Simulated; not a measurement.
## Property card for InSb

InSb:
```cif
data_In4Sb4
_chemical_formula_sum 'Sb4 In4'
_space_group_name_H-M_alt 'F-43m'
_space_group_IT_number 216
_space_group_name_Hall 'F -4 2 3'
_cell_length_a 6.54661
_cell_length_b 6.54661
_cell_length_c 6.54661
_cell_angle_alpha 90.000
_cell_angle_beta 90.000
_cell_angle_gamma 90.000
loop_
_atom_site_label
_atom_site_type_symbol
_atom_site_symmetry_multiplicity
_atom_site_Wyckoff_symbol
_atom_site_fract_x
_atom_site_fract_y
_atom_site_fract_z
_atom_site_occupancy
Sb1 Sb 4 c 0.25000 0.25000 0.25000 1
In1 In 4 a 0.00000 0.00000 0.00000 1
```
(The calculation used a cell of 2 atoms; values per cell refer to that cell.)

Space group F-43m (No. 216), zinc blende; conventional cell a = b = c = 6.5466 Å, α = β = γ = 90.00°.

Method: the unnamed program at the HSE06 level (PAW). Structure relaxed to zero pressure with the same functional. Other levels are named where they apply.

**Cell and energy**

```json
{
  "volume_per_atom": "35.07 Å³",
  "density": "5.60 g/cm³"
}
```

**Electronic structure**

```json
{
 "band_gap": "0.29 eV (direct)",
 "valence_band_maximum": "at Γ",
 "conduction_band_minimum": "at Γ",
 "Gap with spin–orbit coupling": "none at the points solved"
}
```

**Mechanics**

```json
{
 "Bulk modulus (Birch–Murnaghan fit)": "44.4 GPa",
 "Pressure derivative B′": "4.7"
}
```

**Charges**

```json
{
  "bader_charges": "Sb -0.57, In +0.57 e"
}
```

Measured values beside these (the calculation is for a static lattice, so differences also hold thermal and zero-point effects unless the basis says static lattice):

```tsv
quantity	measured	HSE06	basis and source
gap (eV)	0.26	0.29 (0.03 with spin–orbit coupling)	E0, Γ; static lattice; as given in arXiv:2302.06325
a (Å)	6.468	6.547	static lattice; 0 K; static lattice: zero-point anharmonic expansion removed; as given in Daniel Mejia-Rodriguez, S. B. Trickey, Physical review. B. (2018), arXiv:1807.09216
B₀ (GPa)	46.1	44.4	static lattice; 0 K; 0 K value with the zero-point phonon effect removed; as given in Daniel Mejia-Rodriguez, S. B. Trickey, Physical review. B. (2018), arXiv:1807.09216
```

Symmetry was held in the HSE06 relaxation. The hybrid was solved on a coarse mesh, the path and, where they were found, the r²SCAN edge points; its band edges are the extreme levels among these. Spin–orbit coupling is left out wherever it is not named.

Potentials: the later of the program's two PAW sets.
